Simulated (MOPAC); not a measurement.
**PM6-D3H4 run of C4H10S2 (SMILES SCCCCS)**

Wanted: a structure relaxation of C4H10S2. 

The results are computed with MOPAC 23.2.5.

9 further runs of the same task are left out: 1 that didn't finish, 8 set aside as unsound or not needed.

**What was measured.**

From CRC Handbook of Chemistry and Physics, for the gas at 298.15 K: heat of formation -12.1 kcal/mol.

The results are compared with them further down.

## (1) The molecule

C4H10S2 has 16 atoms, charge 0, and is taken as a singlet. As SMILES, `SCCCCS`. All atoms were displaced at random from a relaxed shape. The run starts from this shape.

Bond lengths: S1–C2 1.855 Å, C2–C3 1.522 Å, C3–C4 1.521 Å, C4–C5 1.527 Å, C5–S6 1.835 Å, S1–H7 1.298 Å, C2–H8 1.092 Å, C2–H9 1.094 Å, C3–H10 1.081 Å, C3–H11 1.090 Å, C4–H12 1.109 Å, C4–H13 1.085 Å, C5–H14 1.086 Å, C5–H15 1.111 Å, S6–H16 1.310 Å. Some angles: S1–C2–C3 110.9°, C2–C3–C4 113.0°, C3–C4–C5 114.5°, C4–C5–S6 112.4°, S1–C2–H8 106.4°, S1–C2–H9 106.1°, C3–C2–H8 112.3°, C3–C2–H9 112.1°, C2–S1–H7 95.6°, C2–C3–H10 109.6°.

## (2) A geometry optimisation at PM6-D3H4

c4h10s2.mop

```
DISP EF PRECISE GNORM=0.02 BONDS CYCLES=300 PM6-D3H4 THREADS=1 AUX(PRECISION=6)
C4H10S2
SCCCCS
S     -1.277481    -2.959880     0.380985
C     -0.379929    -1.385325     0.776983
C      0.183525    -0.747812    -0.485503
C      1.053118     0.467541    -0.201829
C      0.300645     1.660948     0.381084
S     -1.052574     2.236823    -0.716519
H     -2.180535    -2.404969    -0.367921
H     -1.100082    -0.738029     1.281971
H      0.407026    -1.656062     1.487227
H     -0.628466    -0.444113    -1.130851
H      0.783426    -1.480763    -1.025186
H      1.833986     0.216896     0.544274
H      1.558320     0.780847    -1.109657
H      0.957994     2.500646     0.589114
H     -0.217391     1.398018     1.327844
H     -0.273747     2.555858    -1.720836
```

Launch:

```sh
$ mopac c4h10s2.mop
```

c4h10s2.out:

```text
MOPAC v23.2.5
PM6-D3H4 CALCULATION RESULTS
[...]
 *  GNORM      - EXIT WHEN GRADIENT NORM DROPS BELOW 0.020
[...]
           Empirical Formula: C4 H10 S2  =    16 atoms
      MOLECULAR POINT GROUP   :   C1
[...]
 CYCLE:     1 TIME:   0.023 TIME LEFT:  2.00D  GRAD.:    87.323 HEAT: -4.069817
[...]
 CYCLE:    82 TIME:   0.008 TIME LEFT:  2.00D  GRAD.:     0.017 HEAT: -8.566252
[...]
     SCF FIELD WAS ACHIEVED
[...]
                              SUM =         -8.56625 KCAL/MOL = FINAL HEAT OF FORMATION
          TOTAL ENERGY            =       -975.35877 EV
          ELECTRONIC ENERGY       =      -4235.32677 EV
          CORE-CORE REPULSION     =       3259.96800 EV
          COSMO AREA              =        162.31 SQUARE ANGSTROMS
          COSMO VOLUME            =        160.71 CUBIC ANGSTROMS
          GRADIENT NORM           =          0.01730          =       0.00433 PER ATOM
          IONIZATION POTENTIAL    =          8.971141 EV
          HOMO LUMO ENERGIES (EV) =         -8.971  0.405
          NO. OF FILLED LEVELS    =         19
          MOLECULAR WEIGHT        =        122.2430         POINT GROUP:  C1
[...]
              NET ATOMIC CHARGES AND DIPOLE CONTRIBUTIONS
  ATOM NO.   TYPE          CHARGE      No. of ELECS.   s-Pop       p-Pop       d-Pop
    1          S          -0.264558        6.2646     1.92372     4.21048     0.13036
    2          C          -0.277437        4.2774     1.11101     3.16642
    3          C          -0.257653        4.2577     1.09291     3.16475
    4          C          -0.256847        4.2568     1.09107     3.16577
    5          C          -0.280756        4.2808     1.11135     3.16941
    6          S          -0.260398        6.2604     1.92331     4.20681     0.13027
    7          H           0.185320        0.8147     0.81468
    8          H           0.158179        0.8418     0.84182
    9          H           0.163386        0.8366     0.83661
   10          H           0.156659        0.8433     0.84334
   11          H           0.148707        0.8513     0.85129
   12          H           0.140610        0.8594     0.85939
[...]
 DIPOLE           X         Y         Z       TOTAL
 POINT-CHG.     1.539     1.265    -0.507     2.055
 HYBRID         0.304     0.094     0.311     0.445
 SUM            1.842     1.359    -0.196     2.298
[...]
 * JOB ENDED NORMALLY *
[...]
```

Wall time 0.99 s (1 thread of Arm Neoverse N1, shared host).

Step by step:

| step | energy from the first frame kept (eV) | largest force (eV/Å) |
| --- | --- | --- |
| 0 | 0.0000 | 1.5493 |
| 4 | -0.1750 | 0.4901 |
| 8 | -0.1867 | 0.2738 |
| 12 | -0.1916 | 0.0810 |
| 16 | -0.1927 | 0.0287 |
| 20 | -0.1931 | 0.0137 |
| 24 | -0.1934 | 0.0182 |
| 28 | -0.1938 | 0.0212 |
| 32 | -0.1941 | 0.0125 |
| 36 | -0.1942 | 0.0097 |
| 40 | -0.1943 | 0.0093 |
| 44 | -0.1944 | 0.0115 |
| 48 | -0.1946 | 0.0098 |
| 52 | -0.1948 | 0.0063 |
| 56 | -0.1948 | 0.0048 |
| 60 | -0.1949 | 0.0056 |
| 64 | -0.1949 | 0.0054 |
| 68 | -0.1950 | 0.0021 |
| 72 | -0.1950 | 0.0022 |
| 76 | -0.1950 | 0.0029 |
| 80 | -0.1950 | 0.0005 |
| 81 | -0.1950 | 0.0003 |

After the run. Bond lengths: S1–C2 1.825 Å, C2–C3 1.524 Å, C3–C4 1.539 Å, C4–C5 1.523 Å, C5–S6 1.824 Å, S1–H7 1.349 Å, C2–H8 1.113 Å, C2–H9 1.116 Å, C3–H10 1.119 Å, C3–H11 1.120 Å, C4–H12 1.120 Å, C4–H13 1.119 Å, C5–H14 1.115 Å, C5–H15 1.117 Å, S6–H16 1.349 Å. Some angles: S1–C2–C3 110.2°, C2–C3–C4 112.7°, C3–C4–C5 114.4°, C4–C5–S6 112.3°, S1–C2–H8 109.2°, S1–C2–H9 105.2°, C3–C2–H8 111.4°, C3–C2–H9 111.2°, C2–S1–H7 100.0°, C2–C3–H10 109.7°.

## (3) Summary of results

Level: PM6-D3H4.

| quantity | value |
| --- | --- |
| total energy at the end | -35.84377 Eh |
| dipole moment | 2.30 D |
| HOMO energy | -8.97 eV |
| LUMO energy | 0.41 eV |
| HOMO–LUMO gap | 9.38 eV |
| dispersion energy | -7.92 kJ/mol |
| heat of formation | -8.6 kcal/mol |

**Reading.** At the final geometry: Bond lengths: S1–C2 1.825 Å, C2–C3 1.524 Å, C3–C4 1.539 Å, C4–C5 1.523 Å, C5–S6 1.824 Å, S1–H7 1.349 Å, C2–H8 1.113 Å, C2–H9 1.116 Å, C3–H10 1.119 Å, C3–H11 1.120 Å, C4–H12 1.120 Å, C4–H13 1.119 Å, C5–H14 1.115 Å, C5–H15 1.117 Å, S6–H16 1.349 Å. Some angles: S1–C2–C3 110.2°, C2–C3–C4 112.7°, C3–C4–C5 114.4°, C4–C5–S6 112.3°, S1–C2–H8 109.2°, S1–C2–H9 105.2°, C3–C2–H8 111.4°, C3–C2–H9 111.2°, C2–S1–H7 100.0°, C2–C3–H10 109.7°. The optimisation took 81 steps and changed the energy by -0.195 eV. The measured heat of formation at 298 K is -12.1 kcal/mol (CRC Handbook of Chemistry and Physics); the method is off by +3.5 kcal/mol.
